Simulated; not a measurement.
Cu (fcc (Cu type), Fm-3m) is relaxed with DFT-r²SCAN with PAW potentials. What lattice parameters of the conventional cell result?

a = 3.578 Å.

Measured, for comparison: a (Å) 3.595 [static lattice; 0 K; as given in Gábor I. Csonka, John P. Perdew, Adrienn Ruzsinszky et al., Physical Review B (2009), arXiv:0903.4037] against 3.578. The calculation is for a static lattice.

The r²SCAN relaxation kept the symmetry of its start. The run is not spin-polarised.

Potentials: the earlier of the program's two PAW sets. The files were generated under PBE; for other functionals the program regenerates the frozen cores, and for LDA and PBEsol the local potential too.
